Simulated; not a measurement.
KCl (rock salt, Fm-3m) is relaxed with PBE (plane waves, PAW). What lattice parameters of the conventional cell result?

a = 6.382 Å.

Is it a metal or does it have a gap at this level?

A gap of 5.05 eV, direct.

Measured, for comparison: gap (eV) 8.50 [temperature not stated; as given in David Koller, Peter Blaha, Fabien Tran, Journal of Physics Condensed Matter (2013), arXiv:1304.4470] against 5.05; a (Å) 6.248 [0 K or low temperature; as given in Klaus Doll, Hermann Stoll, Physical review. B, Condensed matter (1997), arXiv:cond-mat/9707218] against 6.382. The calculation is for a static lattice.

Symmetry was held in the PBE relaxation; phonons on a q-mesh show no instability.

Potentials: the later of the program's two PAW sets.
